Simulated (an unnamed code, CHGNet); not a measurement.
## Rock-salt MgSe: properties by level of theory

Reference values: lattice constant a 5.46 Å (measured, room temperature, not corrected to a static lattice; as tabulated in Lucero et al. (2012), arXiv:1111.4515).

```csv
level (code),lattice constant a (Å),TO(Γ) frequency (cm⁻¹),elastic constant C11 (GPa),elastic constant C44 (GPa),polycrystal shear modulus (GPa)
CHGNet 0.3.0,5.498,147,120,3.88,13.3
PBE (unnamed code),5.508,172,114,42.3,41.4
r²SCAN (unnamed code),5.472,183,125,48.4,46.5
```

Machine-learned potentials (CHGNet 0.3.0) are trained on DFT data: a solid inside that data is no test of them.

The unnamed code's density-functional and Hartree–Fock values are scalar-relativistic unless marked +SOC, with PAW data made under PBE.

The unnamed code is a first-principles code.
